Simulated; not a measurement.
**C₃H₆F₂S: a spread of methods and bases**

How do the results and run time of C₃H₆F₂S respond when the settings are drawn wide?

Computed with an electronic-structure code, Gaussian basis. Level: the settings change from run to run.

## Step 1: The geometry

An earlier PBE0-D4 in a triple-zeta def2 set relaxation fixed the geometry.

SMILES `CSC(C)(F)F`, 12 atoms, charge 0, spin multiplicity 1.

Atoms are counted from 1 here; the program's logs count them from 0.

Bond lengths: C1–S2 1.798 Å, C1–H7 1.090 Å, C1–H8 1.090 Å, C1–H9 1.089 Å, S2–C3 1.816 Å, C3–C4 1.502 Å, C3–F5 1.357 Å, C3–F6 1.362 Å, C4–H10 1.092 Å, C4–H11 1.089 Å, C4–H12 1.089 Å. Angles: S2–C1–H7 105.8°, S2–C1–H8 112.2°, S2–C1–H9 110.8°, H7–C1–H8 108.5°, H7–C1–H9 108.7°, H8–C1–H9 110.6°, C1–S2–C3 99.9°, S2–C3–C4 116.1°, S2–C3–F5 105.0°, S2–C3–F6 110.1°, C4–C3–F5 109.7°, C4–C3–F6 109.0°, F5–C3–F6 106.6°, C3–C4–H10 108.7°, C3–C4–H11 110.4°, C3–C4–H12 109.6°, H10–C4–H11 108.9°, H10–C4–H12 109.8° and more.

## Step 2: B97/cc-pVTZ-DK

File in.yaml:

```yaml
crystal:
  periodic: [false, false, false]
  atoms:
    - {symbol: C, position_ang: [-1.038870, -0.886588, 1.265674]}
    - {symbol: S, position_ang: [0.667392, -0.332321, 1.384384]}
    - {symbol: C, position_ang: [0.727459, 0.796952, -0.036024]}
    - {symbol: C, position_ang: [0.562631, 0.166269, -1.389003]}
    - {symbol: F, position_ang: [1.942804, 1.395625, 0.043424]}
    - {symbol: F, position_ang: [-0.201401, 1.782136, 0.110433]}
    - {symbol: H, position_ang: [-1.226277, -1.468192, 2.168739]}
    - {symbol: H, position_ang: [-1.203932, -1.528140, 0.399805]}
    - {symbol: H, position_ang: [-1.720720, -0.036996, 1.249305]}
    - {symbol: H, position_ang: [0.637021, 0.945004, -2.150462]}
    - {symbol: H, position_ang: [-0.412666, -0.312331, -1.468769]}
    - {symbol: H, position_ang: [1.343358, -0.576620, -1.543504]}
basis:
  gaussian: {orbitals: cc-pVTZ-DK}
hamiltonian: {xc: {name: B97}}
output: {forces: true}
```

Command:

```sh
$ dft run in.yaml --threads 4 --pin off --events-out ev --progress --plain --max-ram 10444MiB
```

The log of the run:

```text
Functional definition: B97
  name "B97"
  cite "Becke, J. Chem. Phys. 107, 8554 (1997) doi:10.1063/1.475007"
  parameter cx = 0.1943
  parameter cx0 = 0.8094
  parameter cx1 = 0.5073
  parameter cx2 = 0.7481
  parameter css0 = 0.1737
  parameter css1 = 2.3487
  parameter css2 = -2.4868
  parameter cos0 = 0.9454
  parameter cos1 = 0.7471
  parameter cos2 = -4.5961
  exchange = spin_sum(e_x_unif_s*poly(b97_u_x, cx0, cx1, cx2)) + cx*exact_x
  correlation = spin_sum(e_c_pw_same_spin*poly(b97_u_same, css0, css1, css2))
      + integral(e_c_pw_opposite_spin*poly(b97_u_opposite, cos0, cos1, cos2))
1433 factors; their error is unknown
mean field evaluation 1: about -19505.1636 eV, gradient 6.3e1 eV
mean field evaluation 2: about -19501.5520 eV, gradient 7.2e1 eV
mean field evaluation 4: about -19513.2057 eV, gradient 3.5e0 eV
mean field evaluation 8: about -19513.2305 eV, gradient 7.1e-2 eV
mean field evaluation 16: about -19513.2170 eV, gradient 3.5e-4 eV
mean field -19513.21703448 eV, -717.0974994836 hartree, gradient 5.3e-5 eV, S^2 0.000000; 0 other end points of the search recorded, 0 dependent functions left out
the calculation of the forces begins
reference -19513.21705742 eV, -717.0975003265 hartree; 29, 29 occupied and 239, 239 virtual orbitals, 1433 factors
Total energy: -19513.21705742 eV, -717.0975003265 hartree
Relativity: scalar
Atom 0 at    -1.038870    -0.886588     1.265674 Å, force    -0.447461    -0.177385     0.034590 eV/Å
Atom 1 at     0.667392    -0.332321     1.384384 Å, force     0.435639    -0.158643     0.416904 eV/Å
Atom 2 at     0.727459     0.796952    -0.036024 Å, force     0.016970     0.092169    -0.113671 eV/Å
Atom 3 at     0.562631     0.166269    -1.389003 Å, force    -0.024041    -0.130686    -0.295468 eV/Å
Atom 4 at     1.942804     1.395625     0.043424 Å, force     0.331985     0.154727     0.016514 eV/Å
Atom 5 at    -0.201401     1.782136     0.110433 Å, force    -0.253892     0.266965     0.031416 eV/Å
Atom 6 at    -1.226277    -1.468192     2.168739 Å, force    -0.019245    -0.011584     0.007587 eV/Å
Atom 7 at    -1.203932    -1.528140     0.399805 Å, force    -0.020765    -0.012733    -0.007599 eV/Å
Atom 8 at    -1.720720    -0.036996     1.249305 Å, force    -0.020415     0.000084    -0.000439 eV/Å
Atom 9 at     0.637021     0.945004    -2.150462 Å, force     0.002174     0.007013    -0.028514 eV/Å
Atom 10 at    -0.412666    -0.312331    -1.468769 Å, force    -0.010562    -0.011652    -0.032561 eV/Å
Atom 11 at     1.343358    -0.576620    -1.543504 Å, force     0.009613    -0.018275    -0.028759 eV/Å
Dipole moment:    -0.346712    -0.373980    -0.253974 e Å
```

Run time: 10 s. Hardware: 4 threads of Intel Xeon at 2.80GHz, shared host; peak memory 0.89 GiB.

Largest force 0.624 eV/Å, dipole 2.74 D.

## Step 3: PBEsol/6-31++G**

Set apart from the defaults: coordinates scaled by 1.12, density fitting with cc-pVTZ-jkfit.

File in.yaml:

```yaml
crystal:
  periodic: [false, false, false]
  atoms:
    - {symbol: C, position_ang: [-1.163534, -0.992979, 1.417555]}
    - {symbol: S, position_ang: [0.747480, -0.372199, 1.550511]}
    - {symbol: C, position_ang: [0.814755, 0.892587, -0.040347]}
    - {symbol: C, position_ang: [0.630147, 0.186221, -1.555683]}
    - {symbol: F, position_ang: [2.175940, 1.563100, 0.048635]}
    - {symbol: F, position_ang: [-0.225570, 1.995993, 0.123685]}
    - {symbol: H, position_ang: [-1.373431, -1.644375, 2.428988]}
    - {symbol: H, position_ang: [-1.348403, -1.711517, 0.447782]}
    - {symbol: H, position_ang: [-1.927206, -0.041435, 1.399221]}
    - {symbol: H, position_ang: [0.713464, 1.058405, -2.408518]}
    - {symbol: H, position_ang: [-0.462186, -0.349810, -1.645021]}
    - {symbol: H, position_ang: [1.504561, -0.645814, -1.728724]}
basis:
  gaussian: {orbitals: "6-31++G**", fitting: {mean_field: cc-pVTZ-jkfit}}
hamiltonian: {xc: {name: PBEsol}}
```

Launched as before.

The log of the run:

```text
Functional definition: PBEsol
  name "PBEsol"
  cite "Perdew et al., Phys. Rev. Lett. 100, 136406 (2008) doi:10.1103/PhysRevLett.100.136406"
  cite "Perdew, Burke & Ernzerhof, Phys. Rev. Lett. 77, 3865 (1996) doi:10.1103/PhysRevLett.77.3865"
  parent pbesol
  exchange = pbesol_x
  correlation = pbesol_c
696 factors; integrals over basis functions are off by at most 1.9e-1 eV
mean field evaluation 1: about -19402.6754 eV, gradient 7.0e1 eV
mean field evaluation 2: about -19377.8254 eV, gradient 1.1e2 eV
mean field evaluation 4: about -19414.0551 eV, gradient 1.3e1 eV
mean field evaluation 8: about -19414.4179 eV, gradient 1.4e-1 eV
mean field evaluation 16: about -19414.4179 eV, gradient 1.0e-4 eV
mean field -19414.41787375 eV, -713.4666972952 hartree, gradient 4.5e-5 eV, S^2 0.000000; 0 other end points of the search recorded, 0 dependent functions left out
reference -19414.41796094 eV, -713.4667004993 hartree; 29, 29 occupied and 125, 125 virtual orbitals, 696 factors
Total energy: -19414.41796094 eV, -713.4667004993 hartree
```

Run time: 1.5 s. Hardware: 4 threads of Intel Xeon at 2.80GHz, shared host.

## Step 4: r2SCANh/def2-TZVPD

Set apart from the defaults: atoms shaken by 0.15 Å, D3(BJ) with three-body dispersion.

File in.yaml:

```yaml
crystal:
  periodic: [false, false, false]
  atoms:
    - {symbol: C, position_ang: [-1.212440, -1.048227, 1.260475]}
    - {symbol: S, position_ang: [0.519016, -0.280349, 1.591951]}
    - {symbol: C, position_ang: [0.462382, 0.966274, -0.087161]}
    - {symbol: C, position_ang: [0.666801, 0.071328, -1.375856]}
    - {symbol: F, position_ang: [1.810402, 1.273482, 0.305337]}
    - {symbol: F, position_ang: [-0.394996, 1.573311, 0.386291]}
    - {symbol: H, position_ang: [-0.968758, -1.811787, 1.954489]}
    - {symbol: H, position_ang: [-1.020386, -1.490218, 0.272687]}
    - {symbol: H, position_ang: [-1.816051, -0.021170, 1.266062]}
    - {symbol: H, position_ang: [0.663172, 0.846831, -2.144333]}
    - {symbol: H, position_ang: [-0.181736, -0.228337, -1.463173]}
    - {symbol: H, position_ang: [1.198091, -0.398985, -1.732364]}
basis:
  gaussian: {orbitals: def2-TZVPD}
hamiltonian: {xc: {name: r2SCANh}, dispersion: d3bjatm}
output: {forces: true}
```

The command is unchanged.

The log of the run:

```text
Functional definition: r2SCANh
  name "r2SCANh"
  cite "Bursch, Neugebauer, Ehlert & Grimme, J. Chem. Phys. 156, 134105 (2022) doi:10.1063/5.0086040"
  cite "Furness, Kaplan, Ning, Perdew & Sun, J. Phys. Chem. Lett. 11, 8208 (2020) doi:10.1021/acs.jpclett.0c02405"
  cite "Furness, Kaplan, Ning, Perdew & Sun, J. Phys. Chem. Lett. 11, 9248 (2020) doi:10.1021/acs.jpclett.0c03077"
  parent r2scan
  parameter a = 0.1
  parameter k0 = 0.174
  parameter k1 = 0.065
  parameter a1 = 4.9479
  exchange = (1 - a)*r2scan_x(k0 = k0, k1 = k1, a1 = a1) + a*exact_x
  correlation = r2scan_c
1515 factors; their error is unknown
mean field evaluation 1: about -19455.8945 eV, gradient 7.6e1 eV
mean field evaluation 2: about -19447.4446 eV, gradient 9.2e1 eV
mean field evaluation 4: about -19467.7365 eV, gradient 7.7e0 eV
mean field evaluation 8: about -19467.8812 eV, gradient 2.5e-1 eV
mean field evaluation 16: about -19467.8702 eV, gradient 6.4e-3 eV
mean field -19467.87018269 eV, -715.4310334176 hartree, gradient 5.6e-5 eV, S^2 0.000000; 0 other end points of the search recorded, 0 dependent functions left out
the calculation of the forces begins
reference -19467.87020463 eV, -715.4310342236 hartree; 29, 29 occupied and 262, 262 virtual orbitals, 1515 factors
Total energy: -19467.94475163 eV, -715.4337737757 hartree
Atom 0 at    -1.212440    -1.048227     1.260475 Å, force     2.286066     3.386073    -1.330389 eV/Å
Atom 1 at     0.519016    -0.280349     1.591951 Å, force    -0.573445    -1.455494    -1.262898 eV/Å
Atom 2 at     0.462382     0.966274    -0.087161 Å, force    13.305899   -12.607548     1.217385 eV/Å
Atom 3 at     0.666801     0.071328    -1.375856 Å, force   -11.626405    22.159677    10.514600 eV/Å
Atom 4 at     1.810402     1.273482     0.305337 Å, force    -0.654676     2.793823    -1.405925 eV/Å
Atom 5 at    -0.394996     1.573311     0.386291 Å, force    -8.437940     8.625901     0.489004 eV/Å
Atom 6 at    -0.968758    -1.811787     1.954489 Å, force    -1.825413    -0.610488     1.312704 eV/Å
Atom 7 at    -1.020386    -1.490218     0.272687 Å, force    -0.821856     0.258301     0.171315 eV/Å
Atom 8 at    -1.816051    -0.021170     1.266062 Å, force     0.283256    -3.372184     0.554833 eV/Å
Atom 9 at     0.663172     0.846831    -2.144333 Å, force    -0.283452     0.604680    -0.564375 eV/Å
Atom 10 at    -0.181736    -0.228337    -1.463173 Å, force   -10.067411    -4.371901    -1.450014 eV/Å
Atom 11 at     1.198091    -0.398985    -1.732364 Å, force    18.415376   -15.410839    -8.246241 eV/Å
Dipole moment:    -0.425515     0.071810    -0.727554 e Å
```

It took 11 s on 4 threads of Intel Xeon at 2.80GHz, shared host; peak memory 1.1 GiB.

Largest force 27.144 eV/Å, dipole 4.06 D.

## Step 5: RPA/ANO-RCC-VTZP

Options: density fitting with def2-universal-jkfit, relativity set to scalar, high accuracy.

File in.yaml:

```yaml
crystal:
  periodic: [false, false, false]
  atoms:
    - {symbol: C, position_ang: [-1.038870, -0.886588, 1.265674]}
    - {symbol: S, position_ang: [0.667392, -0.332321, 1.384384]}
    - {symbol: C, position_ang: [0.727459, 0.796952, -0.036024]}
    - {symbol: C, position_ang: [0.562631, 0.166269, -1.389003]}
    - {symbol: F, position_ang: [1.942804, 1.395625, 0.043424]}
    - {symbol: F, position_ang: [-0.201401, 1.782136, 0.110433]}
    - {symbol: H, position_ang: [-1.226277, -1.468192, 2.168739]}
    - {symbol: H, position_ang: [-1.203932, -1.528140, 0.399805]}
    - {symbol: H, position_ang: [-1.720720, -0.036996, 1.249305]}
    - {symbol: H, position_ang: [0.637021, 0.945004, -2.150462]}
    - {symbol: H, position_ang: [-0.412666, -0.312331, -1.468769]}
    - {symbol: H, position_ang: [1.343358, -0.576620, -1.543504]}
basis:
  gaussian: {orbitals: ANO-RCC-VTZP, fitting: {mean_field: def2-universal-jkfit}}
hamiltonian: {xc: {name: HF}, pseudopotentials: {relativity: scalar}}
correlation: {method: rpa}
accuracy: high
```

Same command.

The log of the run:

```text
Functional definition: HF
  name "HF"
  cite "Fock, Z. Phys. 61, 126 (1930) doi:10.1007/BF01340294"
  parent pbe
  exchange = exact_x
  correlation = 0
615 factors; integrals over basis functions are off by at most 4.9e-1 eV
mean field evaluation 1: about -19451.2488 eV, gradient 4.2e1 eV
mean field evaluation 2: about -19454.3998 eV, gradient 2.2e1 eV
mean field evaluation 4: about -19455.2733 eV, gradient 1.4e0 eV
mean field evaluation 8: about -19455.2794 eV, gradient 1.2e-8 eV
mean field -19455.27936388 eV, -714.9683293606 hartree, gradient 1.2e-8 eV, S^2 0.000000; 0 other end points of the search recorded, 0 dependent functions left out
10 core orbitals not correlated: weight in the atoms' cores, before any rotation towards them, 1.000 or more for the frozen orbitals, at most 0.000 for the correlated occupied ones
reference -19455.27936388 eV, -714.9683293606 hartree; 19, 19 occupied and 239, 239 virtual orbitals, 615 factors
Total energy: -19493.58265652 eV, -716.3759494023 hartree
Relativity: scalar
```

Wall time 3.9 s (4 threads of Intel Xeon at 2.80GHz, shared host).

## Step 6: CAM-B3LYP/aug-pcseg-2

Options: charge +1, multiplicity 2, restricted open-shell orbitals.

in.yaml, as its differences from that of step 5:

```diff
@@ -16,5 +16,5 @@
 basis:
-  gaussian: {orbitals: ANO-RCC-VTZP, fitting: {mean_field: def2-universal-jkfit}}
-hamiltonian: {xc: {name: HF}, pseudopotentials: {relativity: scalar}}
-correlation: {method: rpa}
-accuracy: high
+  gaussian: {orbitals: aug-pcseg-2}
+total_charge: 1
+magnetization: {spin_polarized: false, initial_magnetization: 1}
+hamiltonian: {xc: {name: CAM-B3LYP}}
```

Same command.

The log of the run:

```text
Functional definition: CAM-B3LYP
  name "CAM-B3LYP"
  cite "Yanai, Tew & Handy, Chem. Phys. Lett. 393, 51 (2004) doi:10.1016/j.cplett.2004.06.011"
  cite "Iikura, Tsuneda, Yanai & Hirao, J. Chem. Phys. 115, 3540 (2001) doi:10.1063/1.1383587"
  cite "Becke, Phys. Rev. A 38, 3098 (1988) doi:10.1103/PhysRevA.38.3098"
  cite "Lee, Yang & Parr, Phys. Rev. B 37, 785 (1988) doi:10.1103/PhysRevB.37.785"
  cite "Vosko, Wilk & Nusair, Can. J. Phys. 58, 1200 (1980) doi:10.1139/p80-159"
  parameter alpha = 0.19
  parameter beta = 0.46
  parameter omega = 0.33/bohr
  parameter ac = 0.81
  # Exact exchange under (alpha + beta erf(omega r))/r, Becke's under what is left of 1/r.
  exchange = (1 - alpha - beta)*b88_x + beta*b88_x_sr(omega) + alpha*exact_x + beta*exact_x_lr(omega)
  correlation = (1 - ac)*vwn5_c + ac*lyp_c
1703 factors; their error is unknown
781 factors; integrals over basis functions are off by at most 2.4e-5 eV
mean field evaluation 1: about -19457.7169 eV, gradient 8.2e1 eV
mean field evaluation 2: about -19442.4287 eV, gradient 1.1e2 eV
mean field evaluation 4: about -19470.1678 eV, gradient 8.0e0 eV
mean field evaluation 8: about -19470.3358 eV, gradient 3.1e-1 eV
mean field evaluation 16: about -19470.3492 eV, gradient 6.3e-4 eV
mean field -19470.34918446 eV, -715.5221350521 hartree, gradient 7.2e-5 eV, S^2 0.750000; 2 other end points of the search recorded, 0 dependent functions left out
reference -19470.34932809 eV, -715.5221403306 hartree; 29, 28 occupied and 389, 390 virtual orbitals, 1703 factors
Total energy: -19470.34932809 eV, -715.5221403306 hartree
```

Wall time 31 s (4 threads of Intel Xeon at 2.80GHz, shared host); peak memory 2.2 GiB.

## Step 7: BHLYP/cc-pVDZ

This run has atoms shaken by 0.08 Å.

File in.yaml:

```yaml
crystal:
  periodic: [false, false, false]
  atoms:
    - {symbol: C, position_ang: [-0.976224, -0.958403, 1.432770]}
    - {symbol: S, position_ang: [0.545067, -0.305881, 1.299581]}
    - {symbol: C, position_ang: [0.750540, 0.804733, 0.002600]}
    - {symbol: C, position_ang: [0.658474, 0.119120, -1.491498]}
    - {symbol: F, position_ang: [1.976177, 1.427007, 0.023356]}
    - {symbol: F, position_ang: [-0.242933, 1.787699, 0.032083]}
    - {symbol: H, position_ang: [-1.178868, -1.511432, 2.223222]}
    - {symbol: H, position_ang: [-1.171151, -1.520717, 0.420241]}
    - {symbol: H, position_ang: [-1.687644, -0.161950, 1.336695]}
    - {symbol: H, position_ang: [0.629825, 0.946107, -2.284663]}
    - {symbol: H, position_ang: [-0.440436, -0.311823, -1.468913]}
    - {symbol: H, position_ang: [1.360029, -0.562753, -1.416851]}
basis:
  gaussian: {orbitals: cc-pVDZ}
hamiltonian: {xc: {name: BHLYP}}
output: {forces: true}
```

Same command.

The log of the run:

```text
Functional definition: BHLYP
  name "BHLYP"
  cite "Becke, J. Chem. Phys. 98, 1372 (1993) doi:10.1063/1.464304"
  cite "Becke, Phys. Rev. A 38, 3098 (1988) doi:10.1103/PhysRevA.38.3098"
  cite "Lee, Yang & Parr, Phys. Rev. B 37, 785 (1988) doi:10.1103/PhysRevB.37.785"
  parameter a = 0.5
  exchange = (1 - a)*b88_x + a*exact_x
  correlation = lyp_c
1098 factors; integrals over basis functions are off by at most 1.1e-3 eV
mean field evaluation 1: about -19466.7649 eV, gradient 4.8e1 eV
mean field evaluation 2: about -19467.3410 eV, gradient 4.6e1 eV
mean field evaluation 4: about -19471.4346 eV, gradient 1.7e0 eV
mean field evaluation 8: about -19472.1229 eV, gradient 2.6e-1 eV
mean field evaluation 16: about -19472.1231 eV, gradient 4.5e-5 eV
mean field -19472.12314776 eV, -715.5873270009 hartree, gradient 4.5e-5 eV, S^2 0.000000; 0 other end points of the search recorded, 0 dependent functions left out
the calculation of the forces begins
reference -19472.12329835 eV, -715.5873325352 hartree; 29, 29 occupied and 89, 89 virtual orbitals, 1098 factors
Total energy: -19472.12329835 eV, -715.5873325352 hartree
Atom 0 at    -0.976224    -0.958403     1.432770 Å, force    -3.460289     1.302922    -8.303925 eV/Å
Atom 1 at     0.545067    -0.305881     1.299581 Å, force     6.258271     0.004247     3.516905 eV/Å
Atom 2 at     0.750540     0.804733     0.002600 Å, force    -1.440751     1.474833    -5.604659 eV/Å
Atom 3 at     0.658474     0.119120    -1.491498 Å, force    -6.822968     5.285745     2.406221 eV/Å
Atom 4 at     1.976177     1.427007     0.023356 Å, force    -1.301629    -0.726379     1.049143 eV/Å
Atom 5 at    -0.242933     1.787699     0.032083 Å, force     1.064060    -0.506996     0.210268 eV/Å
Atom 6 at    -1.178868    -1.511432     2.223222 Å, force    -0.301239    -2.786072     4.059205 eV/Å
Atom 7 at    -1.171151    -1.520717     0.420241 Å, force    -0.038459     0.220061     2.190653 eV/Å
Atom 8 at    -1.687644    -0.161950     1.336695 Å, force    -0.840701     0.542681     0.500776 eV/Å
Atom 9 at     0.629825     0.946107    -2.284663 Å, force     0.716856    -1.449257     1.149587 eV/Å
Atom 10 at    -0.440436    -0.311823    -1.468913 Å, force     2.378721     0.389982    -0.382288 eV/Å
Atom 11 at     1.360029    -0.562753    -1.416851 Å, force     3.788127    -3.751766    -0.791885 eV/Å
Dipole moment:    -0.380752    -0.438663    -0.128422 e Å
```

Wall time 2.3 s (4 threads of Intel Xeon at 2.80GHz, shared host).

Largest force 9.090 eV/Å, dipole 2.86 D.

## Step 8: B2PLYP/aug-cc-pVDZ

Options: atoms shaken by 0.15 Å, a grid of angular degree 11.

File in.yaml:

```yaml
crystal:
  periodic: [false, false, false]
  atoms:
    - {symbol: C, position_ang: [-0.947328, -0.946999, 1.398737]}
    - {symbol: S, position_ang: [0.655967, -0.095106, 1.287837]}
    - {symbol: C, position_ang: [0.786289, 0.929197, -0.331424]}
    - {symbol: C, position_ang: [0.583575, -0.160440, -1.269127]}
    - {symbol: F, position_ang: [1.895115, 1.485004, 0.087245]}
    - {symbol: F, position_ang: [-0.371339, 1.911357, 0.265300]}
    - {symbol: H, position_ang: [-1.223415, -1.338706, 2.153133]}
    - {symbol: H, position_ang: [-1.144552, -1.817646, 0.374238]}
    - {symbol: H, position_ang: [-1.822082, 0.036458, 0.936804]}
    - {symbol: H, position_ang: [0.679617, 1.152518, -2.005778]}
    - {symbol: H, position_ang: [-0.331281, -0.311454, -1.247702]}
    - {symbol: H, position_ang: [1.071317, -0.535483, -1.567074]}
basis:
  gaussian: {orbitals: aug-cc-pVDZ, final_grid: {core_spheres: 5, valence_spheres: 4, degree: 11}}
hamiltonian: {xc: {name: B2PLYP}}
```

Launched as before.

The log of the run:

```text
Functional definition: B2PLYP
  name "B2PLYP"
  cite "Grimme, J. Chem. Phys. 124, 034108 (2006) doi:10.1063/1.2148954"
  cite "Becke, Phys. Rev. A 38, 3098 (1988) doi:10.1103/PhysRevA.38.3098"
  cite "Lee, Yang & Parr, Phys. Rev. B 37, 785 (1988) doi:10.1103/PhysRevB.37.785"
  parameter a = 0.53
  parameter c = 0.27
  exchange = (1 - a)*b88_x + a*exact_x
  correlation = (1 - c)*lyp_c + c*(mp2_os + mp2_ss)
1916 factors; integrals over basis functions are off by at most 9.3e-4 eV
mean field evaluation 1: about -19433.2303 eV, gradient 6.3e1 eV
mean field evaluation 2: about -19433.2312 eV, gradient 6.3e1 eV
mean field evaluation 4: about -19442.5665 eV, gradient 1.0e1 eV
mean field evaluation 8: about -19442.7975 eV, gradient 1.3e0 eV
mean field evaluation 16: about -19442.8020 eV, gradient 1.1e-3 eV
mean field -19442.80196948 eV, -714.5097935737 hartree, gradient 3.3e-6 eV, S^2 0.000000; 0 other end points of the search recorded, 0 dependent functions left out
10 core orbitals not correlated: weight in the atoms' cores, before any rotation towards them, 1.000 or more for the frozen orbitals, at most 0.000 for the correlated occupied ones
reference -19442.80225123 eV, -714.5098039279 hartree; 19, 19 occupied and 167, 167 virtual orbitals, 1916 factors
second order -34.68633940 eV of doubles, -0.00000000 eV of singles
Total energy: -19452.16756287 eV, -714.8539727826 hartree
```

Wall time 8 s (4 threads of Intel Xeon at 2.80GHz, shared host); peak memory 0.65 GiB.

[end of part 1 of 2]
